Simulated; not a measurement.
# SiH₂ (triplet): one geometry, many settings at distance H1–H2 along a hydrogen transfer = 0.791 Å

Aim: run SiH₂ (triplet) at one geometry under a spread of methods and options, and see what each costs and gives.

Method: the settings change from run to run; program: unnamed code, Gaussian basis.

8 further runs of the same task are left out: 7 that didn't finish, 1 set aside as unsound or not needed.

**1. The geometry**

The geometry derives from fragments relaxed apart (PBE0/def2-TZVP) and kept rigid, so it is no stationary point. A hydrogen atom is moved between rigid fragments.

3 atoms, charge 0, spin multiplicity 3.

Atoms are counted from 1 here; the program's logs count them from 0.

Bond lengths: H1–H2 0.791 Å, H2–Si3 1.716 Å. Angles: H1–H2–Si3 180.0°.

**2. HF/cc-pVDZ**

in.yaml

```yaml
crystal:
  periodic: [false, false, false]
  atoms:
    - {symbol: H, position_ang: [0.000000, 0.000000, -1.099333]}
    - {symbol: H, position_ang: [0.000000, 0.000000, -0.308333]}
    - {symbol: Si, position_ang: [0.000000, 0.000000, 1.407667]}
basis:
  gaussian: {orbitals: cc-pVDZ}
magnetization: {spin_polarized: false, initial_magnetization: 2}
hamiltonian: {xc: hf}
scf: {lower_state_search: full}
output: {forces: true, orbitals: {seedname: orbitals}}
```

Launch:

```console
$ dft run in.yaml --threads 1 --pin off --events-out ev --progress --plain --max-ram 2393MiB
```

Standard output:

```text
Functional definition: HF
  name "HF"
  cite "Fock, Z. Phys. 61, 126 (1930) doi:10.1007/BF01340294"
  parent pbe
  exchange = exact_x
  correlation = 0
271 factors; integrals over basis functions are off by at most 1.1e-3 eV
mean field evaluation 1: about -7889.4795 eV, gradient 7.7e0 eV
mean field evaluation 2: about -7889.4798 eV, gradient 7.7e0 eV
mean field evaluation 4: about -7889.9282 eV, gradient 3.5e-1 eV
mean field evaluation 8: about -7889.9289 eV, gradient 4.9e-5 eV
mean field evaluation 16: about -7889.9182 eV, gradient 3.5e-1 eV
mean field evaluation 32: about -7889.1656 eV, gradient 5.5e-1 eV
mean field evaluation 64: about -7889.0960 eV, gradient 8.3e-6 eV
mean field -7889.92890265 eV, -289.9495391866 hartree, gradient 4.9e-5 eV, S^2 2.000000; 7 other end points of the search recorded, 0 dependent functions left out
the calculation of the forces begins
reference -7889.92890265 eV, -289.9495391866 hartree; 9, 7 occupied and 19, 21 virtual orbitals, 271 factors
Total energy: -7889.92890265 eV, -289.9495391866 hartree
Atom 0 at     0.000000     0.000000    -1.099333 Å, force    -0.000000     0.000000     1.242877 eV/Å
Atom 1 at     0.000000     0.000000    -0.308333 Å, force    -0.000000     0.000000    -3.141802 eV/Å
Atom 2 at     0.000000     0.000000     1.407667 Å, force    -0.000000    -0.000000     1.898925 eV/Å
Dipole moment:    -0.000000    -0.000000    -0.282829 e Å
```

It took 0.21 s on 1 thread of Arm Neoverse V2, shared host.

**3. CASCI(2,6)/cc-pVDZ**

Changes to in.yaml since step 2:

```diff
@@ -9,4 +9,3 @@
 magnetization: {spin_polarized: false, initial_magnetization: 2}
-hamiltonian: {xc: hf}
-scf: {lower_state_search: full}
-output: {forces: true, orbitals: {seedname: orbitals}}
+correlation: {active_space: {window: {electrons: 2, orbitals: 6}, fixed_orbitals: true, states: [{multiplicity: 3, weights: [1, 1, 1]}], root: 2}}
+output: {forces: true}
```

The command is unchanged.

Standard output:

```text
Functional definition: HF
  name "HF"
  cite "Fock, Z. Phys. 61, 126 (1930) doi:10.1007/BF01340294"
  parent pbe
  exchange = exact_x
  correlation = 0
477 factors; integrals over basis functions are off by at most 2.4e-7 eV
mean field evaluation 1: about -7889.4795 eV, gradient 7.7e0 eV
mean field evaluation 2: about -7889.4798 eV, gradient 7.7e0 eV
mean field evaluation 4: about -7889.9282 eV, gradient 3.5e-1 eV
mean field evaluation 8: about -7889.9289 eV, gradient 5.1e-5 eV
mean field evaluation 16: about -7889.0960 eV, gradient 2.0e-5 eV
mean field evaluation 32: about -7889.0963 eV, gradient 1.7e-3 eV
mean field -7889.92890791 eV, -289.9495393796 hartree, gradient 2.7e-6 eV, S^2 2.000000; 7 other end points of the search recorded, 0 dependent functions left out
reference -7889.92890791 eV, -289.9495393796 hartree; 9, 7 occupied and 19, 21 virtual orbitals, 477 factors
state -7889.92890791 eV, -289.9495393796 hartree
state -7888.79511365 eV, -289.9078732093 hartree
state -7888.78524013 eV, -289.9075103640 hartree
the calculation of the forces begins
WARN: the results are in doubt because the space or a class takes a part of the degenerate orbitals at 13.2431 eV
Total energy: -7888.78524013 eV, -289.9075103640 hartree
Atom 0 at     0.000000     0.000000    -1.099333 Å, force    -0.000000    -0.000000    -0.725815 eV/Å
Atom 1 at     0.000000     0.000000    -0.308333 Å, force     0.000000     0.000000    -2.765439 eV/Å
Atom 2 at     0.000000     0.000000     1.407667 Å, force    -0.000000     0.000000     3.491253 eV/Å
Dipole moment:    -0.000000     0.000000    -0.066199 e Å
In doubt: the space or a class takes a part of the degenerate orbitals at 13.2431 eV
```

Wall time 0.36 s (1 thread of Arm Neoverse V2, shared host).

The program marks this result as in doubt; its last lines say why.

**4. NEVPT2(2,4)/cc-pVDZ**

in.yaml

```yaml
crystal:
  periodic: [false, false, false]
  atoms:
    - {symbol: H, position_ang: [0.000000, 0.000000, -1.099333]}
    - {symbol: H, position_ang: [0.000000, 0.000000, -0.308333]}
    - {symbol: Si, position_ang: [0.000000, 0.000000, 1.407667]}
basis:
  gaussian: {orbitals: cc-pVDZ}
magnetization: {spin_polarized: false, initial_magnetization: 2}
correlation: {method: sc_nevpt2, electrons: all, active_space: {window: {electrons: 2, orbitals: 4}}}
scf: {lower_state_search: full}
```

The command is unchanged.

Standard output:

```text
Functional definition: HF
  name "HF"
  cite "Fock, Z. Phys. 61, 126 (1930) doi:10.1007/BF01340294"
  parent pbe
  exchange = exact_x
  correlation = 0
271 factors; integrals over basis functions are off by at most 1.1e-3 eV
mean field evaluation 1: about -7889.4795 eV, gradient 7.7e0 eV
mean field evaluation 2: about -7889.4798 eV, gradient 7.7e0 eV
mean field evaluation 4: about -7889.9282 eV, gradient 3.5e-1 eV
mean field evaluation 8: about -7889.9289 eV, gradient 4.9e-5 eV
mean field evaluation 16: about -7889.0960 eV, gradient 1.5e-5 eV
mean field evaluation 32: about -7889.0962 eV, gradient 1.7e-3 eV
mean field evaluation 64: about -7889.0939 eV, gradient 4.0e-1 eV
mean field -7889.92890265 eV, -289.9495391866 hartree, gradient 2.6e-6 eV, S^2 2.000000; 11 other end points of the search recorded, 0 dependent functions left out
reference -7889.92890265 eV, -289.9495391866 hartree; 9, 7 occupied and 19, 21 virtual orbitals, 271 factors
state -7890.04734524 eV, -289.9538918715 hartree
state -7890.04734524 eV, -289.9538918715 hartree; corrected -7892.39150478 eV, -290.0400381454 hartree
Total energy: -7892.39150478 eV, -290.0400381454 hartree
```

Wall time 0.36 s (1 thread of Arm Neoverse V2, shared host).

From the report: 4 determinants; active occupations 1.00, 1.00, 0.00, 0.00.

**5. NEVPT4(SD)(2,8)/6-31++G****

in.yaml

```yaml
crystal:
  periodic: [false, false, false]
  atoms:
    - {symbol: H, position_ang: [0.000000, 0.000000, -1.099333]}
    - {symbol: H, position_ang: [0.000000, 0.000000, -0.308333]}
    - {symbol: Si, position_ang: [0.000000, 0.000000, 1.407667]}
basis:
  gaussian: {orbitals: "6-31++G**"}
magnetization: {spin_polarized: false, initial_magnetization: 2}
correlation: {method: fic_nevpt4_sd, electrons: outside_noble_gas, active_space: {window: {electrons: 2, orbitals: 8}}}
```

Launched as before.

Standard output:

```text
Functional definition: HF
  name "HF"
  cite "Fock, Z. Phys. 61, 126 (1930) doi:10.1007/BF01340294"
  parent pbe
  exchange = exact_x
  correlation = 0
303 factors; integrals over basis functions are off by at most 1.1e-3 eV
mean field evaluation 1: about -7888.9286 eV, gradient 7.5e0 eV
mean field evaluation 2: about -7888.9291 eV, gradient 7.5e0 eV
mean field evaluation 4: about -7889.5078 eV, gradient 4.8e-1 eV
mean field evaluation 8: about -7889.5105 eV, gradient 8.8e-5 eV
mean field evaluation 16: about -7888.7105 eV, gradient 9.4e-5 eV
mean field evaluation 32: about -7889.5092 eV, gradient 2.1e-1 eV
mean field -7889.51045446 eV, -289.9341614991 hartree, gradient 8.4e-7 eV, S^2 2.000000; 7 other end points of the search recorded, 0 dependent functions left out
reference -7889.51045446 eV, -289.9341614991 hartree; 9, 7 occupied and 26, 28 virtual orbitals, 303 factors
state -7889.62984475 eV, -289.9385490114 hartree
state -7889.62984475 eV, -289.9385490114 hartree; corrected -7892.27233413 eV, -290.0356587050 hartree
Total energy: -7892.27233413 eV, -290.0356587050 hartree
```

Wall time 1.3 s (1 thread of Arm Neoverse V2, shared host).

From the report: 20 determinants; active occupations 1.00, 1.00, 0.00, 0.00, 0.00, 0.00, 0.00, 0.00.

**6. NEVPT4(SD)(2,8)/6-31G**

in.yaml

```yaml
crystal:
  periodic: [false, false, false]
  atoms:
    - {symbol: H, position_ang: [0.000000, 0.000000, -1.099333]}
    - {symbol: H, position_ang: [0.000000, 0.000000, -0.308333]}
    - {symbol: Si, position_ang: [0.000000, 0.000000, 1.407667]}
basis:
  gaussian: {orbitals: 6-31G}
magnetization: {spin_polarized: false, initial_magnetization: 2}
correlation: {method: fic_nevpt4_sd, electrons: valence, active_space: {window: {electrons: 2, orbitals: 8}}}
```

Launched as before.

Standard output:

```text
Functional definition: HF
  name "HF"
  cite "Fock, Z. Phys. 61, 126 (1930) doi:10.1007/BF01340294"
  parent pbe
  exchange = exact_x
  correlation = 0
204 factors; integrals over basis functions are off by at most 8.7e-4 eV
mean field evaluation 1: about -7888.8409 eV, gradient 8.0e0 eV
mean field evaluation 2: about -7888.8402 eV, gradient 8.0e0 eV
mean field evaluation 4: about -7889.3147 eV, gradient 3.1e-1 eV
mean field evaluation 8: about -7889.3159 eV, gradient 5.5e-5 eV
mean field evaluation 16: about -7888.4368 eV, gradient 4.7e-5 eV
mean field evaluation 32: about -7888.4368 eV, gradient 1.4e-2 eV
mean field -7889.31586913 eV, -289.9270106201 hartree, gradient 2.2e-6 eV, S^2 2.000000; 7 other end points of the search recorded, 0 dependent functions left out
reference -7889.31586913 eV, -289.9270106201 hartree; 9, 7 occupied and 8, 10 virtual orbitals, 204 factors
state -7889.35165407 eV, -289.9283256924 hartree
state -7889.35165407 eV, -289.9283256924 hartree; corrected -7890.68584387 eV, -289.9773562633 hartree
WARN: 4 active orbitals are nearly empty or full. The corrections depend on them more than the energy does, and are more stable in an active space without them
Total energy: -7890.68584387 eV, -289.9773562633 hartree
```

It took 0.93 s on 1 thread of Arm Neoverse V2, shared host.

From the report: 8 determinants; active occupations 1.00, 1.00, 0.00, 0.00, 0.00, 0.00, 0.00, 0.00. The report marks this result as in doubt.

**7. CASCI(4,4)/cc-pVDZ**

in.yaml

```yaml
crystal:
  periodic: [false, false, false]
  atoms:
    - {symbol: H, position_ang: [0.000000, 0.000000, -1.099333]}
    - {symbol: H, position_ang: [0.000000, 0.000000, -0.308333]}
    - {symbol: Si, position_ang: [0.000000, 0.000000, 1.407667]}
basis:
  gaussian: {orbitals: cc-pVDZ}
magnetization: {spin_polarized: false, initial_magnetization: 2}
correlation: {active_space: {window: {electrons: 4, orbitals: 4}, fixed_orbitals: true}}
scf: {lower_state_search: full}
output: {forces: true}
```

Same command.

Standard output:

```text
Functional definition: HF
  name "HF"
  cite "Fock, Z. Phys. 61, 126 (1930) doi:10.1007/BF01340294"
  parent pbe
  exchange = exact_x
  correlation = 0
271 factors; integrals over basis functions are off by at most 1.1e-3 eV
mean field evaluation 1: about -7889.4795 eV, gradient 7.7e0 eV
mean field evaluation 2: about -7889.4798 eV, gradient 7.7e0 eV
mean field evaluation 4: about -7889.9282 eV, gradient 3.5e-1 eV
mean field evaluation 8: about -7889.9289 eV, gradient 4.9e-5 eV
mean field evaluation 16: about -7889.0960 eV, gradient 1.5e-5 eV
mean field evaluation 32: about -7889.0962 eV, gradient 1.7e-3 eV
mean field evaluation 64: about -7889.0939 eV, gradient 4.0e-1 eV
mean field -7889.92890265 eV, -289.9495391866 hartree, gradient 2.6e-6 eV, S^2 2.000000; 11 other end points of the search recorded, 0 dependent functions left out
reference -7889.92890265 eV, -289.9495391866 hartree; 9, 7 occupied and 19, 21 virtual orbitals, 271 factors
state -7890.09824167 eV, -289.9557622806 hartree
the calculation of the forces begins
Total energy: -7890.09824167 eV, -289.9557622806 hartree
Atom 0 at     0.000000     0.000000    -1.099333 Å, force    -0.000000     0.000000     1.123815 eV/Å
Atom 1 at     0.000000     0.000000    -0.308333 Å, force    -0.000000     0.000000    -2.961153 eV/Å
Atom 2 at     0.000000     0.000000     1.407667 Å, force    -0.000000    -0.000000     1.837339 eV/Å
Dipole moment:    -0.000000    -0.000000    -0.282664 e Å
```

Wall time 0.27 s (1 thread of Arm Neoverse V2, shared host).

From the report: 10 determinants; active occupations 1.98, 1.00, 1.00, 0.02.

**8. CCSDT(Q) on ROHF/cc-pVDZ**

Changes to in.yaml since step 7:

```diff
@@ -9,4 +9,3 @@
 magnetization: {spin_polarized: false, initial_magnetization: 2}
-correlation: {active_space: {window: {electrons: 4, orbitals: 4}, fixed_orbitals: true}}
-scf: {lower_state_search: full}
-output: {forces: true}
+correlation: {method: ccsdt_q, electrons: outside_noble_gas, diis_vectors: 12}
+accuracy: high
```

Same command.

Standard output:

```text
Functional definition: HF
  name "HF"
  cite "Fock, Z. Phys. 61, 126 (1930) doi:10.1007/BF01340294"
  parent pbe
  exchange = exact_x
  correlation = 0
504 factors; integrals over basis functions are off by at most 3.3e-9 eV
mean field evaluation 1: about -7889.4789 eV, gradient 7.7e0 eV
mean field evaluation 2: about -7889.4796 eV, gradient 7.7e0 eV
mean field evaluation 4: about -7889.9262 eV, gradient 3.5e-1 eV
mean field evaluation 8: about -7889.9289 eV, gradient 2.8e-5 eV
mean field evaluation 16: about -7889.4789 eV, gradient 7.7e0 eV
mean field evaluation 32: about -7889.1659 eV, gradient 5.5e-1 eV
mean field evaluation 64: about -7889.9289 eV, gradient 2.3e-8 eV
mean field evaluation 96: about -7889.0960 eV, gradient 9.2e-3 eV
mean field -7889.92890791 eV, -289.9495393799 hartree, gradient 2.3e-8 eV, S^2 2.000000; 7 other end points of the search recorded, 0 dependent functions left out
mean field evaluation 128: about -7890.0486 eV, gradient 4.2e-1 eV
mean field evaluation 160: about -7889.2678 eV, gradient 6.5e-2 eV
determinant -7889.92890791 eV, -289.9495393799 hartree, with singles and doubles -7892.92311719 eV, -290.0595745414 hartree
determinant -7889.09601643 eV, -289.9189311824 hartree, with singles and doubles -7892.17486421 eV, -290.0320767514 hartree
5 core orbitals not correlated: weight in the atoms' cores, before any rotation towards them, 1.000 or more for the frozen orbitals, at most 0.000 for the correlated occupied ones
reference -7889.92890791 eV, -289.9495393799 hartree; 4, 2 occupied and 19, 21 virtual orbitals, 504 factors
second order -2.19827279 eV of doubles, -0.06993410 eV of singles
cycle   1  -2.78571253 eV  change   -5.2e-1 eV  update   6.4e-2
cycle   2  -3.04264251 eV  change   -2.6e-1 eV  update   2.6e-2
cycle   3  -3.05961489 eV  change   -1.7e-2 eV  update   7.2e-3
cycle   4  -3.06534662 eV  change   -5.7e-3 eV  update   3.4e-3
cycle   5  -3.06438399 eV  change    9.6e-4 eV  update   1.3e-3
cycle   6  -3.06394378 eV  change    4.4e-4 eV  update   5.1e-4
cycle   7  -3.06443273 eV  change   -4.9e-4 eV  update   2.6e-4
cycle   8  -3.06450927 eV  change   -7.7e-5 eV  update   1.4e-4
cycle   9  -3.06436914 eV  change    1.4e-4 eV  update   7.6e-5
cycle  10  -3.06440024 eV  change   -3.1e-5 eV  update   3.9e-5
cycle  11  -3.06443180 eV  change   -3.2e-5 eV  update   1.6e-5
cycle  12  -3.06442055 eV  change    1.1e-5 eV  update   6.0e-6
cycle  13  -3.06441915 eV  change    1.4e-6 eV  update   2.3e-6
cycle  14  -3.06441938 eV  change   -2.3e-7 eV  update   8.9e-7
cycle  15  -3.06441949 eV  change   -1.1e-7 eV  update   3.7e-7
cycle  16  -3.06441960 eV  change   -1.2e-7 eV  update   1.5e-7
cycle  17  -3.06441957 eV  change    2.9e-8 eV  update   5.1e-8
cycle  18  -3.06441956 eV  change    1.2e-8 eV  update   2.2e-8
cycle  19  -3.06441960 eV  change   -3.4e-8 eV  update   1.9e-8
cycle  20  -3.06441960 eV  change   -7.3e-9 eV  update   6.9e-9
cycle  21  -3.06441960 eV  change  -7.2e-10 eV  update   2.2e-9
cycle  22  -3.06441960 eV  change  -3.2e-10 eV  update  7.6e-10
cycle  23  -3.06441960 eV  change   1.9e-10 eV  update  3.1e-10
perturbative correction -0.00191607 eV, -0.0000704141 hartree
Total energy: -7892.99524358 eV, -290.0622251373 hartree
```

It took 2.8 s on 1 thread of Arm Neoverse V2, shared host.

From the report: correlation -3.0663 eV; T1 0.022; largest double amplitude 0.11.

**9. All runs side by side**

Where basis and cores are those of an earlier FCI/cc-pVDZ run (-7892.9957 eV), and the state is the same kind, the miss against it is given. † marks a result that the program doubts.

| level | correlated | functions | energy (eV) | from FCI (meV) | time |
| --- | --- | --- | --- | --- | --- |
| HF/cc-pVDZ |  | 28 | -7889.9289 | 3066.8 | 0.21 s |
| CASCI(2,6)/cc-pVDZ (excited root 2 of an average) † |  | 28 | -7888.7852 |  | 0.36 s |
| NEVPT2(2,4)/cc-pVDZ | all | 28 | -7892.3915 |  | 0.36 s |
| NEVPT4(SD)(2,8)/6-31++G** | outside noble gas | 35 | -7892.2723 |  | 1.3 s |
| NEVPT4(SD)(2,8)/6-31G † | valence | 17 | -7890.6858 |  | 0.93 s |
| CASCI(4,4)/cc-pVDZ |  | 28 | -7890.0982 | 2897.4 | 0.27 s |
| CCSDT(Q) on ROHF/cc-pVDZ | outside noble gas | 28 | -7892.9952 | 0.4 | 2.8 s |

**10. Summary of results**

```
quantity                            value
    runs                                7
quickest               HF/cc-pVDZ, 0.21 s
 slowest  CCSDT(Q) on ROHF/cc-pVDZ, 2.8 s
```

Total energies in different bases, with other cores or another treatment of relativity can't be set against each other. CCSDT(Q) on ROHF/cc-pVDZ took 13 times as long as HF/cc-pVDZ; the jobs differ in more than the method. Hartree-Fock, CASSCF and CASCI lack dynamic correlation by design.
